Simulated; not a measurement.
System: fcc Ca. Method: PBEsol-D3(BJ) (plane waves, PAW).

Run with plane-wave cutoff 520 eV, 18×18×18 k mesh, Fermi–Dirac smearing 0.05 eV, scalar-relativistic PAW data made under PBE.

Pressure at four volumes; x = ln(V/38.260 Å³). One pressure is withheld.

```json
[
 {"V (Å³/atom)": "35.964", "x": "-0.0619", "P (GPa)": "?"},
 {"V (Å³/atom)": "36.729", "x": "-0.0408", "P (GPa)": "0.813"},
 {"V (Å³/atom)": "38.260", "x": "0.0000", "P (GPa)": "-0.006"},
 {"V (Å³/atom)": "40.555", "x": "0.0583", "P (GPa)": "-1.017"}
]
```

Pass a parabola P(x) through the three rows shown, estimate the bulk modulus and its pressure derivative near zero pressure, and predict the withheld pressure.

Slopes between the rows: (-0.006 − (0.813))/(0.0000 − (-0.0408)) = -20.07 and (-1.017 − (-0.006))/(0.0583 − (0.0000)) = -17.34 GPa. Their difference over the span 0.0991 is c = 2.73/0.0991 = 27.5 GPa, so P(x) = 0.813 + (-20.07)(x − (-0.0408)) + 27.5 (x − (-0.0408))(x − (0.0000)). At the middle row B = −dP/dx = −[-20.07 + 27.5 × 0.0408] = 18.9 GPa, and B′ = dB/dP = 2c/B = 2.9. At x = -0.0619 the parabola gives 1.272 GPa; the run gives 1.273 GPa. The Birch–Murnaghan fit to the energies at all volumes has B0 = 18.9 GPa and B′ = 2.9.

Measured, for comparison: bulk modulus 18.6 GPa (corrected for temperature and zero-point phonon effects, sources range from 15.9 to 18.7; as tabulated in Levämäki et al. (2014), arXiv:1402.3671). Computed less measured: bulk modulus +1.6 % (+1.1 % to +19 % over the range).

The program is a first-principles code.
